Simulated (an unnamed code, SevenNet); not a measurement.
## Antifluorite Mg2Si: properties by level of theory

Reference values: bulk modulus 55 GPa (measured, temperature not stated, no zero-point or thermal correction, our sources range from 47.0 to 55.0; as tabulated in Råsander and Moram (2015), arXiv:1505.02379); formation enthalpy -0.269 eV/atom (measured, 298 K, copied from a table, unchecked, no zero-point or thermal correction; as tabulated in Wang et al. (2021), doi:10.1038/s41598-021-94550-5).

```tsv
level (code)	lattice parameter a (Å)	bulk modulus (GPa)	enthalpy of formation (eV/atom)
SevenNet-l3i5	(withheld)	57.3	-0.101
BLYP (unnamed code)	6.412	(withheld)	-0.244
PBE (unnamed code)	(withheld)	54.0	-0.159
PBEsol (unnamed code)	6.326	56.0	-0.157
PBEsol-D3(BJ) (unnamed code)	6.246	(withheld)	-0.163
```

Task: Complete the blanks.

Result: 
- SevenNet-l3i5, lattice parameter a (Å): 6.361
- BLYP (unnamed code), bulk modulus (GPa): 49.7
- PBE (unnamed code), lattice parameter a (Å): 6.365
- PBEsol-D3(BJ) (unnamed code), bulk modulus (GPa): 60.5

Machine-learned potentials (SevenNet-l3i5) are trained on DFT data: a solid inside that data is no test of them.

The unnamed code's density-functional and Hartree–Fock values are scalar-relativistic unless marked +SOC, with PAW data made under PBE.

Computed values are for the static lattice.
